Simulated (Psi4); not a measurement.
**C2H5F (SMILES CCF): B3LYP/aug-cc-pVDZ**

What is the energy change on altering one bond length of C2H5F at B3LYP/aug-cc-pVDZ? 

The results are computed with Psi4 1.11.

2 further runs of the same task are left out: 1 that didn't finish, 1 set aside as unsound or not needed.

**Measured values to compare with.**

From NIST CCCBDB, for the gas: dipole moment 1.96 D.

The runs below are set against these values where they give the same quantity.

**1. The structure to begin with**

The species is C2H5F (8 atoms), meant as a singlet with charge 0. As SMILES, `CCF`. Geometry: relaxed at PBE0-D4/def2-TZVP.

Bond lengths: C1–C2 1.504 Å, C2–F3 1.386 Å, C1–H4 1.093 Å, C1–H5 1.092 Å, C1–H6 1.091 Å, C2–H7 1.094 Å, C2–H8 1.094 Å. Some angles: C1–C2–F3 110.1°, C1–C2–H7 111.6°, C1–C2–H8 111.6°, F3–C2–H7 107.4°, F3–C2–H8 107.4°, C2–C1–H4 109.9°, C2–C1–H5 110.8°, C2–C1–H6 110.8°, H7–C2–H8 108.6°, H4–C1–H5 108.4°.

**2. Energy and gradient at B3LYP/aug-cc-pVDZ**

File calc.dat:

```
memory 1600 MB

molecule molecule1 {
  0 1
  C     -0.431700     0.566900    -0.264600
  C      0.378400    -0.599100     0.230500
  F      1.663300    -0.186400     0.546500
  H     -1.443900     0.237400    -0.512600
  H      0.018600     0.998500    -1.160400
  H     -0.500300     1.343000     0.499800
  H      0.464000    -1.381500    -0.529800
  H     -0.056300    -1.036000     1.134800
  symmetry c1
  no_reorient
  no_com
}

set {
  basis aug-cc-pVDZ
  puream true
  e_convergence 1e-09
  d_convergence 1e-08
  scf_type pk
  dft_radial_points 99
  dft_spherical_points 590
}

E, wfn = gradient('b3lyp', return_wfn=True)
print_variables()
```

On the command line:

```bash
$ psi4 calc.dat calc.out -n 1
```

calc.out, cut to the lines that bear on the results:

```text
[...]
  Running in c1 symmetry.
[...]
  Nuclear repulsion =   79.415969119109732
[...]
  Multiplicity = 1
[...]
  Nalpha       = 13
  Nbeta        = 13
[...]
    Number of basis functions: 114
[...]
   @RKS iter   1:  -178.77596036973910   -2.62265e-01   6.74927e-03 ADIIS/DIIS
[...]
   @RKS iter  11:  -179.08528932860901   -7.67386e-13   1.42096e-09 DIIS
[...]
    Orbital Energies [Eh]
    ---------------------
    Doubly Occupied:
       1A    -24.690623     2A    -10.262169     3A    -10.188311
       4A     -1.197494     5A     -0.772373     6A     -0.636175
       7A     -0.503975     8A     -0.502097     9A     -0.458753
      10A     -0.402668    11A     -0.399217    12A     -0.345454
      13A     -0.337036
[...]
  @RKS Final Energy:  -179.08528932860901
   => Energetics <=
    Nuclear Repulsion Energy =             79.4159691191097323
    One-Electron Energy =                -402.1455392075842497
    Two-Electron Energy =                 162.3935154439238602
    DFT Exchange-Correlation Energy =     -18.7492346840583508
    Empirical Dispersion Energy =           0.0000000000000000
    VV10 Nonlocal Energy =                  0.0000000000000000
    Total Energy =                       -179.0852893286090080
[...]
 Multipole Moments:
 ------------------------------------------------------------------------------------
     Multipole            Electronic (a.u.)      Nuclear  (a.u.)        Total (a.u.)
 ------------------------------------------------------------------------------------
 L = 1.  Multiply by 2.5417464519 to convert [e a0] to [Debye]
 Dipole X            :        -25.5368740           24.8158835           -0.7209905
 Dipole Y            :          3.0849329           -3.2302978           -0.1453649
 Dipole Z            :         -8.0294280            7.8342376           -0.1951904
 Magnitude           :                                                    0.7609583
[...]
  -Total Gradient:
     Atom            X                  Y                   Z
    ------   -----------------  -----------------  -----------------
       1        0.000857793486    -0.002094880063     0.000758932226
       2        0.010676571074     0.005135833790     0.002232396618
       3       -0.014738805907    -0.004182496674    -0.003733821123
       4        0.004210182132     0.001530130884     0.000997928469
       5       -0.001753663221    -0.001876626292     0.003850078161
       6        0.000442821490    -0.003363653551    -0.003214906260
       7       -0.000871075286     0.003116997809     0.002853051307
       8        0.001186119869     0.001747008438    -0.003743101770
[...]
```

It took 36 s on 1 thread of Intel Xeon Platinum 8488C (Sapphire Rapids), shared host; peak memory 0.68 GiB.

**3. The distorted shape at the same level**

File c2h5f.xyz:

```xyz
8
C2H5F
C     -0.656833     0.351117     0.183265
C      0.153267    -0.814883     0.678365
F      1.438167    -0.402183     0.994365
H     -1.669033     0.021617    -0.064735
H      0.018600     0.998500    -1.160400
H     -0.725433     1.127217     0.947665
H      0.238867    -1.597283    -0.081935
H     -0.281433    -1.251783     1.582665
```

File run.py:

```python
import numpy as np
from ase.calculators.psi4 import Psi4
from ase.io import read

mol = read('c2h5f.xyz')
calc = Psi4(atoms=mol, method='b3lyp', basis='aug-cc-pVDZ', memory='1600MB', num_threads=1, charge=0, multiplicity=1, label='psi4-calc', reference='rks')
calc.psi4.set_options({'puream': True, 'e_convergence': 1e-09, 'd_convergence': 1e-08, 'scf_type': 'pk', 'dft_radial_points': 99, 'dft_spherical_points': 590})
mol.calc = calc

forces = mol.get_forces()
print(f'energy: {mol.get_potential_energy():.6f} eV')
print('forces / eV A^-1')
print(np.round(forces, 5))
```

On the command line:

```bash
$ python run.py
```

psi4-calc.dat, cut to the lines that bear on the results:

```text
[...]
  Running in c1 symmetry.
[...]
  Nuclear repulsion =   77.849467928533969
[...]
  Multiplicity = 1
[...]
  Nalpha       = 13
  Nbeta        = 13
[...]
    Number of basis functions: 114
[...]
   @RKS iter   1:  -178.64266226414216   -2.62628e-01   7.02013e-03 DIIS/ADIIS
[...]
   @RKS iter  11:  -179.01314577642958   -9.66338e-12   4.82339e-09 DIIS
[...]
  @RKS Final Energy:  -179.01314577642958
   => Energetics <=
    Nuclear Repulsion Energy =             77.8494679285339686
    One-Electron Energy =                -398.9223845457455013
    Two-Electron Energy =                 160.7003496668907871
    DFT Exchange-Correlation Energy =     -18.6405788261088183
    Empirical Dispersion Energy =           0.0000000000000000
    VV10 Nonlocal Energy =                  0.0000000000000000
    Total Energy =                       -179.0131457764295817
[...]
 Multipole Moments:
 ------------------------------------------------------------------------------------
     Multipole            Electronic (a.u.)      Nuclear  (a.u.)        Total (a.u.)
 ------------------------------------------------------------------------------------
 L = 1.  Multiply by 2.5417464519 to convert [e a0] to [Debye]
 Dipole X            :          4.3170724           -5.0924891           -0.7754166
 Dipole Y            :         -1.0757838            0.8059324           -0.2698514
 Dipole Z            :          2.1651519           -2.1655805           -0.0004287
 Magnitude           :                                                    0.8210304
[...]
  -Total Gradient:
     Atom            X                  Y                   Z
    ------   -----------------  -----------------  -----------------
       1       -0.027180235432    -0.024204654399     0.053595758570
       2        0.002640095699    -0.001950729394     0.014308528816
       3       -0.012939624233    -0.002401027929    -0.004952073999
       4        0.001415674518    -0.001323798213     0.008670819941
       5        0.036863589804     0.034755372294    -0.072778085965
       6       -0.004108619097    -0.008232572390     0.003888429431
       7       -0.000387784472     0.003215279218     0.002051904538
       8        0.003690254533     0.000134954715    -0.004785864232
[...]
```

On the terminal:

```text
energy: -4871.195813 eV
forces / eV A^-1
[[ 1.39766  1.24465 -2.756  ]
 [-0.13576  0.10031 -0.73577]
 [ 0.66538  0.12347  0.25465]
 [-0.0728   0.06807 -0.44587]
 [-1.8956  -1.78719  3.7424 ]
 [ 0.21127  0.42334 -0.19995]
 [ 0.01994 -0.16534 -0.10551]
 [-0.18976 -0.00694  0.2461 ]]
```

Run time: 36 s. Hardware: 1 thread of Intel Xeon Platinum 8488C (Sapphire Rapids), shared host; peak memory 0.7 GiB.

**4. Summary of results**

Level: B3LYP/aug-cc-pVDZ.

```
                                                         quantity          value
                                        first shape: total energy  -179.08529 Eh
                                       first shape: dipole moment         1.93 D
                                         first shape: HOMO energy       -9.17 eV
                                         first shape: LUMO energy       -0.26 eV
                                       first shape: HOMO–LUMO gap        8.91 eV
                            first shape: largest force on an atom     0.811 eV/Å
                                    distorted shape: total energy  -179.01315 Eh
                                   distorted shape: dipole moment         2.09 D
                                     distorted shape: HOMO energy       -8.59 eV
                                     distorted shape: LUMO energy       -0.96 eV
                                   distorted shape: HOMO–LUMO gap        7.63 eV
                        distorted shape: largest force on an atom     4.560 eV/Å
energy change with the C1–H5 bond stretched from 1.092 to 1.637 Å       1.963 eV
```

What this shows: With the C1–H5 bond stretched from 1.092 to 1.637 Å the energy rises by 1.96 eV (189 kJ/mol). The first shape isn't relaxed at this level, so the change isn't measured from a minimum. The largest force (first shape) is 0.81 eV/Å: the shape isn't a stationary point for this species at this level. Experiment gives 1.96 D for the dipole moment (NIST CCCBDB), so the computed value is 0.03 D (1.3 %) too low.
